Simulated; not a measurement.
# CH5 (doublet): one geometry, many settings at distance C1–H5 along a hydrogen transfer = 1.249 Å

What do other methods and options give for CH5 (doublet) at this geometry, and how long do they take?

Computed with an electronic-structure code, Gaussian basis. Level: the settings change from run to run.

3 further runs of the same task are left out: 3 that didn't finish.

### 1 The geometry

The geometry derives from fragments relaxed apart (PBE0/def2-TZVP) and kept rigid, so it is no stationary point. A hydrogen atom is moved between rigid fragments.

6 atoms, charge 0, spin multiplicity 2.

Atoms are counted from 1 here; the program's logs count them from 0.

Bond lengths: C1–H2 1.090 Å, C1–H3 1.090 Å, C1–H4 1.090 Å, C1–H5 1.249 Å. Angles: H2–C1–H3 109.5°, H2–C1–H4 109.5°, H2–C1–H5 109.5°, H3–C1–H4 109.5°, H3–C1–H5 109.5°, H4–C1–H5 109.5°.

As a file:

```
C    -0.1344    0.0000    0.0000
H    -0.4976    1.0273    0.0000
H    -0.4976   -0.5137    0.8897
H    -0.4976   -0.5137   -0.8897
H     1.1146    0.0000    0.0000
H     1.9796    0.0000    0.0000
```

### 2 CCSD on ROHF/6-31G

Input file in.yaml:

```yaml
crystal:
  periodic: [false, false, false]
  atoms:
    - {symbol: C, position_ang: [-0.134392, 0.000000, 0.000000]}
    - {symbol: H, position_ang: [-0.497598, 1.027301, 0.000000]}
    - {symbol: H, position_ang: [-0.497598, -0.513650, 0.889668]}
    - {symbol: H, position_ang: [-0.497598, -0.513650, -0.889669]}
    - {symbol: H, position_ang: [1.114608, 0.000000, 0.000000]}
    - {symbol: H, position_ang: [1.979608, 0.000000, 0.000000]}
basis:
  gaussian: {orbitals: 6-31G}
magnetization: {spin_polarized: false, initial_magnetization: 1}
correlation: {method: ccsd, electrons: outside_noble_gas}
accuracy: high
```

Started as:

```console
> dft run in.yaml --threads 1 --pin off --events-out ev --progress --plain --max-ram 2393MiB
```

Log (excerpt; [...] marks lines left out):

```text
Functional definition: HF
  name "HF"
  cite "Fock, Z. Phys. 61, 126 (1930) doi:10.1007/BF01340294"
  parent pbe
[...]
463 factors; integrals over basis functions are off by at most 3.3e-9 eV
[...]
mean field -1105.46285151 eV, -40.6250104835 hartree, gradient 2.2e-8 eV, S^2 0.750000; 1 other end points of the search recorded, 0 dependent functions left out
[...]
1 core orbitals not correlated: weight in the atoms' cores, before any rotation towards them, 1.000 or more for the frozen orbitals, at most 0.000 for the correlated occupied ones
reference -1105.46285151 eV, -40.6250104835 hartree; 5, 4 occupied and 13, 14 virtual orbitals, 463 factors
second order -2.91784053 eV of doubles, -0.12718552 eV of singles
cycle   1  -3.44256312 eV  change   -3.9e-1 eV  update   4.6e-2
[...]
cycle  20  -3.63973540 eV  change  -1.8e-10 eV  update  1.5e-10
Total energy: -1109.10258691 eV, -40.7587682924 hartree
```

It took 0.39 s on 1 thread of Arm Neoverse V1, shared host.

From the report: correlation -3.6397 eV; T1 0.018; largest double amplitude 0.06.

### 3 CCSD(T)/def2-SVP

Changes to in.yaml since step 2:

```diff
@@ -10,5 +10,5 @@
 basis:
-  gaussian: {orbitals: 6-31G}
+  gaussian: {orbitals: def2-SVP, point_charges: [{charge: -0.50, position_ang: [6.533, 0.962, 0.519]}]}
 magnetization: {spin_polarized: false, initial_magnetization: 1}
-correlation: {method: ccsd, electrons: outside_noble_gas}
-accuracy: high
+hamiltonian: {xc: {name: B3LYP}}
+correlation: {method: ccsd_t, electrons: outside_noble_gas}
```

Same command.

Log (excerpt; [...] marks lines left out):

```text
Functional definition: B3LYP
  name "B3LYP"
  cite "Stephens, Devlin, Chabalowski & Frisch, J. Phys. Chem. 98, 11623 (1994) doi:10.1021/j100096a001"
  cite "Becke, Phys. Rev. A 38, 3098 (1988) doi:10.1103/PhysRevA.38.3098"
  cite "Lee, Yang & Parr, Phys. Rev. B 37, 785 (1988) doi:10.1103/PhysRevB.37.785"
  cite "Vosko, Wilk & Nusair, Can. J. Phys. 58, 1200 (1980) doi:10.1139/p80-159"
[...]
410 factors; integrals over basis functions are off by at most 1.1e-3 eV
[...]
mean field -1114.69953423 eV, -40.9644523124 hartree, gradient 4.7e-6 eV, S^2 0.750000; 0 other end points of the search recorded, 0 dependent functions left out
[...]
1 core orbitals not correlated: weight in the atoms' cores, before any rotation towards them, 1.000 or more for the frozen orbitals, at most 0.000 for the correlated occupied ones
reference -1105.02775657 eV, -40.6090210392 hartree; 5, 4 occupied and 33, 34 virtual orbitals, 410 factors
second order -4.85742494 eV of doubles, -0.22974707 eV of singles
cycle   1  -5.50053858 eV  change   -4.2e-1 eV  update   4.7e-2
[...]
cycle   9  -5.68344193 eV  change   -2.2e-7 eV  update   3.3e-6
perturbative correction -0.12936129 eV, -0.0047539396 hartree
Total energy: -1110.84055979 eV, -40.8226376174 hartree
```

Wall time 1.2 s (1 thread of Arm Neoverse V1, shared host).

From the report: correlation -5.8128 eV; T1 0.017; largest double amplitude 0.05. The orbitals are Kohn-Sham ones, so correlation energy and T1 don't compare with those on Hartree-Fock orbitals.

### 4 NEVPT2(9,5)/def2-mTZVP

Changes to in.yaml since step 3:

```diff
@@ -10,5 +10,5 @@
 basis:
-  gaussian: {orbitals: def2-SVP, point_charges: [{charge: -0.50, position_ang: [6.533, 0.962, 0.519]}]}
+  gaussian: {orbitals: def2-mTZVP}
 magnetization: {spin_polarized: false, initial_magnetization: 1}
-hamiltonian: {xc: {name: B3LYP}}
-correlation: {method: ccsd_t, electrons: outside_noble_gas}
+correlation: {method: sc_nevpt2, electrons: all, active_space: {window: {electrons: 9, orbitals: 5}, states: [{multiplicity: 2, weights: [1, 1, 1]}]}}
+scf: {lower_state_search: full}
```

Launched as before.

Log (excerpt; [...] marks lines left out):

```text
Functional definition: HF
  name "HF"
  cite "Fock, Z. Phys. 61, 126 (1930) doi:10.1007/BF01340294"
  parent pbe
[...]
610 factors; integrals over basis functions are off by at most 2.3e-7 eV
[...]
mean field -1106.16456738 eV, -40.6507980661 hartree, gradient 5.2e-6 eV, S^2 0.750000; 3 other end points of the search recorded, 0 dependent functions left out
reference -1106.16456738 eV, -40.6507980661 hartree; 6, 5 occupied and 28, 29 virtual orbitals, 610 factors
state -1105.75163542 eV, -40.6356230962 hartree
state -1098.04390956 eV, -40.3523693955 hartree
state -1098.04390501 eV, -40.3523692282 hartree
state -1105.75163542 eV, -40.6356230962 hartree; corrected -1110.22035970 eV, -40.7998456845 hartree
state -1098.04390956 eV, -40.3523693955 hartree; corrected -1102.23207802 eV, -40.5062817475 hartree
state -1098.04390501 eV, -40.3523692282 hartree; corrected -1102.23207347 eV, -40.5062815802 hartree
Total energy: -1104.89483706 eV, -40.6041363374 hartree
```

Run time: 0.36 s. Hardware: 1 thread of Arm Neoverse V1, shared host.

From the report: 4 determinants; active occupations (of the averaged states) 2.00, 2.00, 1.67, 1.67, 1.67.

### 5 CCSD on ROHF/6-31G

Changes to in.yaml since step 4:

```diff
@@ -10,5 +10,4 @@
 basis:
-  gaussian: {orbitals: def2-mTZVP}
+  gaussian: {orbitals: 6-31G, point_charges: [{charge: -1.00, position_ang: [6.219, -0.431, 0.850]}]}
 magnetization: {spin_polarized: false, initial_magnetization: 1}
-correlation: {method: sc_nevpt2, electrons: all, active_space: {window: {electrons: 9, orbitals: 5}, states: [{multiplicity: 2, weights: [1, 1, 1]}]}}
-scf: {lower_state_search: full}
+correlation: {method: ccsd, electrons: all}
```

The command is unchanged.

Log (excerpt; [...] marks lines left out):

```text
Functional definition: HF
  name "HF"
  cite "Fock, Z. Phys. 61, 126 (1930) doi:10.1007/BF01340294"
  parent pbe
[...]
287 factors; integrals over basis functions are off by at most 6.4e-4 eV
[...]
mean field -1105.41449923 eV, -40.6232335699 hartree, gradient 6.8e-6 eV, S^2 0.750000; 1 other end points of the search recorded, 0 dependent functions left out
[...]
reference -1105.41449923 eV, -40.6232335699 hartree; 6, 5 occupied and 13, 14 virtual orbitals, 287 factors
second order -2.95466574 eV of doubles, -0.12768259 eV of singles
cycle   1  -3.47594778 eV  change   -3.9e-1 eV  update   4.5e-2
[...]
cycle   8  -3.67252115 eV  change    9.4e-7 eV  update   1.2e-5
Total energy: -1109.08702038 eV, -40.7581962327 hartree
```

It took 0.18 s on 1 thread of Arm Neoverse V1, shared host.

From the report: correlation -3.6725 eV; T1 0.016; largest double amplitude 0.06.

### 6 CCSD/6-31G

Changes to in.yaml since step 5:

```diff
@@ -10,4 +10,6 @@
 basis:
-  gaussian: {orbitals: 6-31G, point_charges: [{charge: -1.00, position_ang: [6.219, -0.431, 0.850]}]}
+  gaussian: {orbitals: 6-31G}
 magnetization: {spin_polarized: false, initial_magnetization: 1}
-correlation: {method: ccsd, electrons: all}
+hamiltonian: {xc: {name: r2SCAN}}
+correlation: {method: ccsd, electrons: outside_noble_gas}
+output: {forces: true}
```

The command is unchanged.

Log (excerpt; [...] marks lines left out):

```text
Functional definition: r2SCAN
  name "r2SCAN"
  cite "Furness, Kaplan, Ning, Perdew & Sun, J. Phys. Chem. Lett. 11, 8208 (2020) doi:10.1021/acs.jpclett.0c02405"
  cite "Furness, Kaplan, Ning, Perdew & Sun, J. Phys. Chem. Lett. 11, 9248 (2020) doi:10.1021/acs.jpclett.0c03077"
  parent r2scan
[...]
287 factors; integrals over basis functions are off by at most 6.4e-4 eV
[...]
mean field -1114.29680796 eV, -40.9496523949 hartree, gradient 4.7e-6 eV, S^2 0.750000; 0 other end points of the search recorded, 0 dependent functions left out
[...]
1 core orbitals not correlated: weight in the atoms' cores, before any rotation towards them, 1.000 or more for the frozen orbitals, at most 0.000 for the correlated occupied ones
reference -1105.40719479 eV, -40.6229651367 hartree; 5, 4 occupied and 13, 14 virtual orbitals, 287 factors
second order -2.93719154 eV of doubles, -0.17706095 eV of singles
cycle   1  -3.48513874 eV  change   -3.7e-1 eV  update   4.7e-2
[...]
cycle   9  -3.68050287 eV  change   -1.0e-6 eV  update   2.5e-6
[...]
Total energy: -1109.08769766 eV, -40.7582211225 hartree
Atom 0 at    -0.134392     0.000000     0.000000 Å, force    -1.490320     0.000017     0.000000 eV/Å
Atom 1 at    -0.497598     1.027301     0.000000 Å, force     0.216106     0.464579    -0.000000 eV/Å
Atom 2 at    -0.497598    -0.513650     0.889668 Å, force     0.216102    -0.232298     0.402349 eV/Å
Atom 3 at    -0.497598    -0.513650    -0.889669 Å, force     0.216102    -0.232298    -0.402349 eV/Å
Atom 4 at     1.114608     0.000000     0.000000 Å, force    -1.401902    -0.000000     0.000000 eV/Å
Atom 5 at     1.979608     0.000000     0.000000 Å, force     2.243912    -0.000000    -0.000000 eV/Å
Dipole moment:    -0.145834    -0.000000     0.000000 e Å
```

Wall time 2 s (1 thread of Arm Neoverse V1, shared host).

From the report: correlation -3.6805 eV; T1 0.019; largest double amplitude 0.06. The orbitals are Kohn-Sham ones, so correlation energy and T1 don't compare with those on Hartree-Fock orbitals.

### 7 CCSDT on UHF/6-31G

Changes to in.yaml since step 6:

```diff
@@ -11,5 +11,5 @@
   gaussian: {orbitals: 6-31G}
-magnetization: {spin_polarized: false, initial_magnetization: 1}
-hamiltonian: {xc: {name: r2SCAN}}
-correlation: {method: ccsd, electrons: outside_noble_gas}
+magnetization: {spin_polarized: true, initial_magnetization: 1}
+correlation: {method: ccsdt, electrons: outside_noble_gas, diis_vectors: 12}
+scf: {lower_state_search: off}
 output: {forces: true}
```

The command is unchanged.

Log (excerpt; [...] marks lines left out):

```text
Functional definition: HF
  name "HF"
  cite "Fock, Z. Phys. 61, 126 (1930) doi:10.1007/BF01340294"
  parent pbe
[...]
443 factors; integrals over basis functions are off by at most 1.8e-7 eV
[...]
mean field -1105.70632272 eV, -40.6339578853 hartree, gradient 3.4e-6 eV, S^2 0.776777; 0 other end points of the search recorded, 0 dependent functions left out
1 core orbitals not correlated: weight in the atoms' cores, before any rotation towards them, 1.000 or more for the frozen orbitals, at most 0.000 for the correlated occupied ones
reference -1105.70632272 eV, -40.6339578853 hartree; 5, 4 occupied and 13, 14 virtual orbitals, 443 factors
second order -2.77221456 eV of doubles, -0.00000000 eV of singles
cycle   1  -3.17875755 eV  change   -4.1e-1 eV  update   5.1e-2
[...]
cycle  12  -3.45887336 eV  change    1.7e-7 eV  update   5.5e-7
[...]
Total energy: -1109.16519608 eV, -40.7610691369 hartree
Atom 0 at    -0.134392     0.000000     0.000000 Å, force    -1.473188     0.000016     0.000000 eV/Å
Atom 1 at    -0.497598     1.027301     0.000000 Å, force     0.202638     0.501154    -0.000000 eV/Å
Atom 2 at    -0.497598    -0.513650     0.889668 Å, force     0.202633    -0.250585     0.434023 eV/Å
Atom 3 at    -0.497598    -0.513650    -0.889669 Å, force     0.202633    -0.250585    -0.434023 eV/Å
Atom 4 at     1.114608     0.000000     0.000000 Å, force    -1.395773    -0.000000     0.000000 eV/Å
Atom 5 at     1.979608     0.000000     0.000000 Å, force     2.261057     0.000000    -0.000000 eV/Å
Dipole moment:    -0.145824    -0.000000     0.000000 e Å
Checks for a lower state left out: starts, cluster_reference, orbital_swaps, neighbouring_geometries, increment
```

It took 3.1 s on 1 thread of Arm Neoverse V1, shared host.

From the report: ⟨S²⟩ of the determinant 0.777 (pure doublet: 0.75); correlation -3.4589 eV; T1 0.010; largest double amplitude 0.07.

### 8 MRCISD+Q(relaxed)(3,3)/6-31G

Changes to in.yaml since step 7:

```diff
@@ -11,5 +11,3 @@
   gaussian: {orbitals: 6-31G}
-magnetization: {spin_polarized: true, initial_magnetization: 1}
-correlation: {method: ccsdt, electrons: outside_noble_gas, diis_vectors: 12}
-scf: {lower_state_search: off}
-output: {forces: true}
+magnetization: {spin_polarized: false, initial_magnetization: 1}
+correlation: {method: fic_mrcisd_q_relaxed, electrons: outside_noble_gas, active_space: {window: {electrons: 3, orbitals: 3}}}
```

The command is unchanged.

Log (excerpt; [...] marks lines left out):

```text
Functional definition: HF
  name "HF"
  cite "Fock, Z. Phys. 61, 126 (1930) doi:10.1007/BF01340294"
  parent pbe
[...]
287 factors; integrals over basis functions are off by at most 6.4e-4 eV
[...]
mean field -1105.46279387 eV, -40.6250083653 hartree, gradient 5.7e-6 eV, S^2 0.750000; 0 other end points of the search recorded, 0 dependent functions left out
reference -1105.46279387 eV, -40.6250083653 hartree; 6, 5 occupied and 13, 14 virtual orbitals, 287 factors
state -1106.12939811 eV, -40.6495056191 hartree
contracted CI cycle   1: correlation 0.00000000 eV, 0.0000000000 hartree, residual 1.37e1 eV
contracted CI cycle   2: correlation -2.75043967 eV, -0.1010767937 hartree, residual 2.69e0 eV
contracted CI cycle   3: correlation -2.86712111 eV, -0.1053647576 hartree, residual 7.95e-1 eV
contracted CI cycle   4: correlation -2.87884286 eV, -0.1057955238 hartree, residual 2.27e-1 eV
[...]
contracted CI cycle   5: correlation -3.08239181 eV, -0.1132758098 hartree, residual 7.44e-2 eV
contracted CI cycle   6: correlation -3.08250855 eV, -0.1132800999 hartree, residual 2.47e-2 eV
contracted CI cycle   7: correlation -3.08252051 eV, -0.1132805392 hartree, residual 8.62e-3 eV
contracted CI cycle   8: correlation -3.08252203 eV, -0.1132805953 hartree, residual 3.02e-3 eV
contracted CI cycle   9: correlation -3.08252224 eV, -0.1132806027 hartree, residual 1.07e-3 eV
state -1105.89807528 eV, -40.6410046619 hartree; corrected -1109.15456955 eV, -40.7606786189 hartree
state -1105.89807528 eV, -40.6410046619 hartree; corrected -1109.15456955 eV, -40.7606786189 hartree
the orbitals are reached from a further start. From the first start the search ends at -1106.12939804 eV, -40.6495056164 hartree
WARN: the results are in doubt because another end's mean lies 0.231 eV lower, and its corrected mean 0.003 eV higher
Total energy: -1109.15456955 eV, -40.7606786189 hartree
In doubt: another end's mean lies 0.231 eV lower, and its corrected mean 0.003 eV higher
```

Run time: 0.36 s. Hardware: 1 thread of Arm Neoverse V1, shared host.

From the report: 9 determinants; active occupations 1.98, 1.00, 0.02. Mind the lines of doubt at the end of the log.

### 9 BCCD(T) on UHF/cc-pVDZ

Changes to in.yaml since step 8:

```diff
@@ -10,4 +10,5 @@
 basis:
-  gaussian: {orbitals: 6-31G}
-magnetization: {spin_polarized: false, initial_magnetization: 1}
-correlation: {method: fic_mrcisd_q_relaxed, electrons: outside_noble_gas, active_space: {window: {electrons: 3, orbitals: 3}}}
+  gaussian: {orbitals: cc-pVDZ}
+magnetization: {spin_polarized: true, initial_magnetization: 1}
+correlation: {method: bccd_t, electrons: outside_noble_gas, diis_vectors: 2}
+output: {forces: true}
```

Launched as before.

Log (excerpt; [...] marks lines left out):

```text
Functional definition: HF
  name "HF"
  cite "Fock, Z. Phys. 61, 126 (1930) doi:10.1007/BF01340294"
  parent pbe
[...]
345 factors; integrals over basis functions are off by at most 1.4e-3 eV
[...]
mean field -1106.24959238 eV, -40.6539226770 hartree, gradient 1.5e-6 eV, S^2 0.775605; 1 other end points of the search recorded, 0 dependent functions left out
1 core orbitals not correlated: weight in the atoms' cores, before any rotation towards them, 1.000 or more for the frozen orbitals, at most 0.000 for the correlated occupied ones
reference -1106.24959238 eV, -40.6539226770 hartree; 5, 4 occupied and 33, 34 virtual orbitals, 345 factors
second order -4.60572972 eV of doubles, -0.00000000 eV of singles
cycle   1  -5.16399252 eV  change   -5.6e-1 eV  update   5.0e-2
[...]
cycle  12  -5.37230942 eV  change   -2.5e-6 eV  update   3.1e-6
perturbative correction -0.12096147 eV, -0.0044452521 hartree
[...]
Total energy: -1111.74286327 eV, -40.8557966589 hartree
Atom 0 at    -0.134392     0.000000     0.000000 Å, force    -1.259508     0.000017    -0.000000 eV/Å
Atom 1 at    -0.497598     1.027301     0.000000 Å, force     0.151579     0.594758     0.000000 eV/Å
Atom 2 at    -0.497598    -0.513650     0.889668 Å, force     0.151573    -0.297388     0.515088 eV/Å
Atom 3 at    -0.497598    -0.513650    -0.889669 Å, force     0.151573    -0.297388    -0.515088 eV/Å
Atom 4 at     1.114608     0.000000     0.000000 Å, force    -1.530926    -0.000000    -0.000000 eV/Å
Atom 5 at     1.979608     0.000000     0.000000 Å, force     2.335709    -0.000000    -0.000000 eV/Å
Dipole moment:    -0.154182    -0.000000    -0.000000 e Å
```

Run time: 2.3 s. Hardware: 1 thread of Arm Neoverse V1, shared host.

From the report: ⟨S²⟩ of the determinant 0.776 (pure doublet: 0.75); correlation -5.4933 eV; largest double amplitude 0.04.

### 10 The runs in one table

Where basis and cores are those of an earlier FCI/6-31G run (-1109.1680 eV), and the state is the same kind, the miss against it is given. † marks a result that the program doubts.

```
                                                      level         correlated  functions  energy (eV)  from FCI (meV)    time
                                         CCSD on ROHF/6-31G  outside noble gas         19   -1109.1026            65.4  0.39 s
CCSD(T)/def2-SVP (beside a point charge, on B3LYP orbitals)  outside noble gas         39   -1110.8406                   1.2 s
            NEVPT2(9,5)/def2-mTZVP (mean of several states)                all         34   -1104.8948                  0.36 s
                 CCSD on ROHF/6-31G (beside a point charge)                all         19   -1109.0870                  0.18 s
                            CCSD/6-31G (on r2SCAN orbitals)  outside noble gas         19   -1109.0877            80.3     2 s
                                         CCSDT on UHF/6-31G  outside noble gas         19   -1109.1652             2.8   3.1 s
                             MRCISD+Q(relaxed)(3,3)/6-31G †  outside noble gas         19   -1109.1546            13.4  0.36 s
                                     BCCD(T) on UHF/cc-pVDZ  outside noble gas         39   -1111.7429                   2.3 s
```

### 11 Outcome

| quantity | value |
| --- | --- |
| runs | 8 |
| quickest | CCSD on ROHF/6-31G (beside a point charge), 0.18 s |
| slowest | CCSDT on UHF/6-31G, 3.1 s |

In words: Total energies in different bases, with other cores or another treatment of relativity can't be set against each other. CCSDT on UHF/6-31G took 17 times as long as CCSD on ROHF/6-31G (beside a point charge); the jobs differ in more than the method. Among the correlated runs with a miss given, it spans +3 to +80 meV. Cores frozen from Kohn-Sham orbitals shift the total energy.
